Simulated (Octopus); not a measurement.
# C3H3N (acrylonitrile): SVWN5 (scalar, in the pseudopotentials, pseudodojo_pbe potentials, pseudopotentials pseudodojo_pbe, grid spacing 0.15 angstrom)

What is the vertical ionisation energy of C3H3N (acrylonitrile) at SVWN5 (scalar, in the pseudopotentials, pseudodojo_pbe potentials, pseudopotentials pseudodojo_pbe, grid spacing 0.15 angstrom)? 

Program for the calculation: Octopus 16.4.

1 further run of the same task is left out (set aside as unsound or not needed). Runs told in other sessions of the task aren't counted.

**Experimental background.**

Vinyl cyanide (C₃H₃N), free molecule: rotational constants, level spacings and dipole moment

Q: What are the rotational constants of the ground vibrational state?
A: For the main isotopologue in the gas, rotational spectroscopy gives A = 49850.69655 ± 0.00043 MHz, B = 4971.212565 ± 0.000037 MHz and C = 4513.828516 ± 0.000039 MHz, quoted from earlier work [1]. These constants include zero-point motion, whose effect is far larger than the stated uncertainties. A calculated equilibrium geometry therefore needs a vibrational correction before the comparison means anything at this precision.

Q: How do the constants change when the molecule vibrates?
A: Coupled fits to laboratory spectra, largely broadband and taken at room temperature, show shifts in both directions [1]. In the ν₁₀ state all three constants fall, to A = 49550.03 ± 0.63, B = 4965.6692 ± 0.0098 and C = 4509.6228 ± 0.0013 MHz [1]. In the combination state ν₁₁ + ν₁₅ they rise, to 49890.72 ± 0.61, 4992.6723 ± 0.0070 and 4531.6029 ± 0.0013 MHz [1]. The largest changes are in A, which is 51864.336 ± 0.036 MHz in 2ν₁₅ but 47990.329 ± 0.047 MHz in 3ν₁₁ [1]. The ν₁₄ state lies between these two, at 50344.872 ± 0.021 MHz [1].

Q: Which vibrational energies are known from the same spectra?
A: Perturbations in the rotational spectrum fix the spacings between interacting levels very closely. The ν₁₁ + ν₁₅ level lies 2.391494 ± 0.000005 cm⁻¹ above ν₁₀, and 2ν₁₁ + ν₁₅ lies 6.44502 ± 0.00003 cm⁻¹ above ν₁₀ + ν₁₁ [1]. Above 2ν₁₅, ν₁₄ follows at 18.31812 ± 0.00002 cm⁻¹ and 3ν₁₁ at 23.16415 ± 0.00003 cm⁻¹ [1]. These are differences between anharmonic levels, not fundamental frequencies. Harmonic calculations can easily err by more than the smaller gaps, and may even reverse the order of the levels.

Q: What is the dipole moment?
A: The larger component, μₐ, is 3.815 ± 0.012 D from earlier laboratory work [2]. The smaller one, μ_b, is less settled: laboratory determinations quoted from 1985 and 2011 gave 0.894 ± 0.068 D and 0.687 ± 0.008 D [2]. Relative intensities of a-type and b-type lines from the cold interstellar cloud TMC-1 give 0.80 ± 0.03 D, with μₐ held at the laboratory value [2].

Q: Which value of μ_b suits a comparison best?
A: The astronomical study finds that the previously derived μ_b cannot reproduce its b-type intensities [2]. Its own result lies between the 1985 and 2011 values, and differs from the 2011 one by more than the combined uncertainties. Until the disagreement is resolved, a calculated μ_b is better set against the range of these three values than against the one with the smallest stated error.

Sources

[1] "Laboratory Characterization and Astrophysical Detection of Vibrationally Excited States of Vinyl Cyanide in Orion-KL" (2014, arXiv:1407.4363)
[2] "CN and CCH derivatives of ethylene and ethane: Confirmation of the detection of CH$_3$CH$_2$CCH in TMC-1" (2024, arXiv:2404.07585)

This is context; the session makes no direct comparison.

## (1) Starting point

C3H3N: 7 atoms, total charge 0, spin state singlet. As SMILES, `C=CC#N`. The coordinates come from a PBE0-D4/def2-TZVP relaxation.

Bond lengths: C1–C2 1.329 Å, C2–C3 1.423 Å, C3–N4 1.152 Å, C1–H5 1.083 Å, C1–H6 1.083 Å, C2–H7 1.085 Å. Angles: C1–C2–C3 122.7°, C2–C3–N4 178.9°, C1–C2–H7 121.5°, C3–C2–H7 115.8°, C2–C1–H5 121.6°, C2–C1–H6 120.6°, H5–C1–H6 117.9°.

## (2) Energy and gradient at SVWN5 (scalar, in the pseudopotentials, pseudodojo_pbe potentials, pseudopotentials pseudodojo_pbe, grid spacing 0.15 angstrom)

Input file geometry.xyz:

```xyz
7

C     -0.540840     0.829551    -0.350560
C      0.371580     0.105221     0.289410
C      0.413320    -1.315879     0.218830
N      0.465120    -2.465749     0.175380
H     -1.304630     0.366691    -0.963300
H     -0.540500     1.909411    -0.272510
H      1.135950     0.570751     0.902750
```

Started as:

```bash
$ OMP_NUM_THREADS=1 octopus > gs.log
```

Log:

```text
Version                : 16.4
************************** Calculation Mode **************************
Input: [CalculationMode = gs]
Input: [SpinComponents = unpolarized]
******************************* Space ********************************
Octopus will run in 3 dimension(s).
Octopus will treat the system as periodic in 0 dimension(s).
Input: [AllElectronType = no]
Input: [PseudopotentialSet = pseudodojo_pbe]
Reading Coordinates from geometry.xyz
****************************** Species *******************************
  Species 'C'
    type             : pseudopotential
    file format      : UPF2
    valence charge   : 4.0
    atomic number    :   6
    form on file     : kleinman-bylander
    lmax             : 1
    llocal           : -1
    projectors per l : 2
    total projectors : 4
    application form : kleinman-bylander
    orbitals         :  4
    bound orbitals   :  4
  Species 'N'
    type             : pseudopotential
    file format      : UPF2
    valence charge   : 5.0
    atomic number    :   7
    form on file     : kleinman-bylander
    lmax             : 1
    llocal           : -1
    projectors per l : 2
    total projectors : 4
    application form : kleinman-bylander
    orbitals         :  4
    bound orbitals   :  4
  Species 'H'
    type             : pseudopotential
    file format      : UPF2
[... 33 lines left out ...]
** Warning:
[... 80 lines left out ...]
Converged eigenvectors: 0
#  State  Eigenvalue [eV]  Occupation    Error
[... 9 lines left out ...]
Converged eigenvectors: 0
#  State  Eigenvalue [eV]  Occupation    Error
[... 39 lines left out ...]
 ediff =        6.56E-05 abs_dens =  2.09E-04 rel_dens =  1.05E-05
*********************** SCF CYCLE ITER #   14 ************************
 etot  = -8.15807810E+02 abs_ev   =  3.17E-05 rel_ev   =  1.22E-07
 ediff =        5.46E-05 abs_dens =  4.28E-04 rel_dens =  2.14E-05
*********************** SCF CYCLE ITER #   15 ************************
 etot  = -8.15806603E+02 abs_ev   =  6.18E-04 rel_ev   =  2.37E-06
 ediff =        4.44E-05 abs_dens =  7.60E-05 rel_dens =  3.80E-06
*********************** SCF CYCLE ITER #   16 ************************
 etot  = -8.15805794E+02 abs_ev   =  1.70E-04 rel_ev   =  6.52E-07
 ediff =        2.97E-05 abs_dens =  1.01E-04 rel_dens =  5.06E-06
*********************** SCF CYCLE ITER #   17 ************************
 etot  = -8.15806156E+02 abs_ev   =  1.24E-04 rel_ev   =  4.73E-07
 ediff =        1.33E-05 abs_dens =  2.79E-05 rel_dens =  1.40E-06
*********************** SCF CYCLE ITER #   18 ************************
 etot  = -8.15806261E+02 abs_ev   =  1.27E-05 rel_ev   =  4.87E-08
 ediff =        3.86E-06 abs_dens =  7.87E-06 rel_dens =  3.93E-07
Converged eigenvectors: 0
#  State  Eigenvalue [eV]  Occupation    Error
      1      -23.009884    2.000000   ( 5.2E-07)
      2      -20.629169    2.000000   ( 1.6E-07)
      3      -16.542363    2.000000   ( 4.0E-07)
[... 6 lines of this table left out ...]
     10       -7.552837    2.000000   ( 1.2E-06)
                                                                     ^
*********************** SCF CYCLE ITER #   19 ************************
 etot  = -8.15806225E+02 abs_ev   =  2.19E-05 rel_ev   =  8.40E-08
 ediff =        1.32E-06 abs_dens =  4.08E-06 rel_dens =  2.04E-07
Converged eigenvectors: 0
#  State  Eigenvalue [eV]  Occupation    Error
      1      -23.009877    2.000000   ( 3.3E-07)
      2      -20.629170    2.000000   ( 8.3E-08)
      3      -16.542364    2.000000   ( 2.4E-07)
[... 6 lines of this table left out ...]
     10       -7.552837    2.000000   ( 6.5E-07)
                                                                     ^
Info: SCF converged in   19 iterations
** Warning:
**   Some of the states are not fully converged!
Info: Number of matrix-vector products:       3322
Octopus emitted 2 warnings.
```

Run time: 56 s. Hardware: 1 thread of Arm Neoverse V2, shared host; peak memory 0.27 GiB.

## (3) The doublet cation

geometry.xyz is that of step 2.

Started as:

```bash
$ OMP_NUM_THREADS=1 octopus > gs.log
```

Log:

```text
Version                : 16.4
************************** Calculation Mode **************************
Input: [CalculationMode = gs]
Input: [SpinComponents = polarized]
******************************* Space ********************************
Octopus will run in 3 dimension(s).
Octopus will treat the system as periodic in 0 dimension(s).
Input: [AllElectronType = no]
Input: [PseudopotentialSet = pseudodojo_pbe]
Reading Coordinates from geometry.xyz
****************************** Species *******************************
  Species 'C'
    type             : pseudopotential
    file format      : UPF2
    valence charge   : 4.0
    atomic number    :   6
    form on file     : kleinman-bylander
    lmax             : 1
    llocal           : -1
    projectors per l : 2
    total projectors : 4
    application form : kleinman-bylander
    orbitals         :  4
    bound orbitals   :  4
  Species 'N'
    type             : pseudopotential
    file format      : UPF2
    valence charge   : 5.0
    atomic number    :   7
    form on file     : kleinman-bylander
    lmax             : 1
    llocal           : -1
    projectors per l : 2
    total projectors : 4
    application form : kleinman-bylander
    orbitals         :  4
    bound orbitals   :  4
  Species 'H'
    type             : pseudopotential
    file format      : UPF2
[... 33 lines left out ...]
** Warning:
[... 92 lines left out ...]
Converged eigenvectors: 0
#  State  Spin  Eigenvalue [eV]  Occupation    Error
[... 5 lines left out ...]
  [output of 2 eigenvalues skipped: maximum error = 1.4E-01]
[... 20 lines left out ...]
Converged eigenvectors: 0
#  State  Spin  Eigenvalue [eV]  Occupation    Error
[... 5 lines left out ...]
  [output of 2 eigenvalues skipped: maximum error = 2.4E-02]
[... 72 lines left out ...]
Converged eigenvectors: 0
#  State  Spin  Eigenvalue [eV]  Occupation    Error
[... 5 lines left out ...]
  [output of 2 eigenvalues skipped: maximum error = 1.1E-06]
[... 11 lines left out ...]
   2         C      -0.059505
   3         C      -0.011746
   4         N      -0.132312
   5         H       0.002752
   6         H       0.002810
   7         H       0.002096
Info: restarting mixing.
*********************** SCF CYCLE ITER #   21 ************************
 etot  = -8.04806296E+02 abs_ev   =  1.86E-05 rel_ev   =  4.77E-08
 ediff =        1.54E-07 abs_dens =  8.87E-06 rel_dens =  4.67E-07
Converged eigenvectors: 0
#  State  Spin  Eigenvalue [eV]  Occupation    Error
      1    dn      -30.785852    1.000000   ( 7.3E-07)
      1    up      -30.356908    1.000000   ( 3.1E-07)
      2    dn      -28.407061    1.000000   ( 2.8E-07)
[... 4 lines of this table left out ...]
      4    up      -20.478364    1.000000   ( 1.3E-07)
  [output of 2 eigenvalues skipped: maximum error = 7.2E-07]
      6    dn      -17.383824    1.000000   ( 1.8E-07)
      7    dn      -17.066224    1.000000   ( 2.5E-07)
      6    up      -16.920552    1.000000   ( 2.2E-07)
[... 6 lines of this table left out ...]
     10    up      -14.496644    0.000000   ( 9.4E-07)
                                                                 ^
Total Magnetic Moment:
 mz =  -1.000000
Local Magnetic Moments (sphere radius [A] =   0.541):
 Ion                    mz
   1         C      -0.088139
   2         C      -0.059505
   3         C      -0.011746
   4         N      -0.132311
   5         H       0.002752
   6         H       0.002811
   7         H       0.002096
Info: SCF converged in   21 iterations
** Warning:
**   Some of the states are not fully converged!
Info: Number of matrix-vector products:       7317
Octopus emitted 2 warnings.
```

It took 2 min on 1 thread of Arm Neoverse V2, shared host; peak memory 0.37 GiB.

## (4) What came out

At SVWN5 (scalar, in the pseudopotentials, pseudodojo_pbe potentials, pseudopotentials pseudodojo_pbe, grid spacing 0.15 angstrom):

| quantity | value |
| --- | --- |
| singlet C3H3N: total energy | -29.98032 Eh |
| singlet C3H3N: dipole moment | 3.99 D |
| singlet C3H3N: HOMO energy | -7.55 eV |
| singlet C3H3N: largest force on an atom | 1.794 eV/Å |
| doublet cation: total energy | -29.57608 Eh |
| doublet cation: HOMO energy (highest over α and β) | -15.34 eV |
| doublet cation: largest force on an atom | 5.052 eV/Å |
| vertical ionisation energy (to the doublet cation) | 11.000 eV |

What this shows: Removing an electron at fixed nuclei costs 11.00 eV (1061 kJ/mol). The largest force (singlet C3H3N) is 1.79 eV/Å: the shape isn't a stationary point for this species at this level. The negative HOMO energy of the first species, 7.55 eV, lies 3.45 eV below that difference.
